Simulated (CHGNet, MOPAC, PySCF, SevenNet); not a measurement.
How well does each level of theory give the lattice parameter a of rock-salt NaCl?

Reference value: 5.569 Å (measured, static lattice: zero-point anharmonic expansion removed; as tabulated in Mejia-Rodriguez and Trickey (2018), arXiv:1807.09216).

Task: Which of these levels comes closest to the reference?
A) CHGNet-r²SCAN (CHGNet)
B) PBE (PySCF)
C) SevenNet-0 (SevenNet)

Result: A, CHGNet-r²SCAN (CHGNet)

```
level (code)                                        value (Å)  error (%)
-----------------------------------------------  ------------  ---------
PM7 semi-empirical Hartree-Fock (MOPAC) (MOPAC)         5.599      +0.54
CHGNet-r²SCAN (CHGNet)                                  5.587      +0.32
SevenNet-0 (SevenNet)                                   5.688      +2.14
PBE (PySCF)                                      5.711 ± 0.02      +2.55
```

CHGNet-r²SCAN (+0.32 %) and PM7 (+0.54 %) come closest as run, but the order of these two isn't settled, since PM7's value is not converged with supercell size. Farthest off: PBE (+2.55 %). Within 2 %: PM7 semi-empirical Hartree-Fock (MOPAC), CHGNet-r²SCAN. All 4 levels lie above the reference.

A ± on a computed value is a rough bar: the spread of its extrapolation, a floor set from checks against published values, or a statistical error. PM7 semi-empirical Hartree-Fock (MOPAC): the method was fitted mainly to molecules. PM7 semi-empirical Hartree-Fock (MOPAC): the run uses a 54-atom supercell at the zone centre in place of a k mesh. At the same lattice parameter, a 32-atom supercell still gives a pressure of 0.38 GPa, which in so soft a crystal matters for the lattice parameter.

Machine-learned potentials (CHGNet-r²SCAN, SevenNet-0) are trained on DFT data, which may include these solids.

Differences are worked out from the printed values.
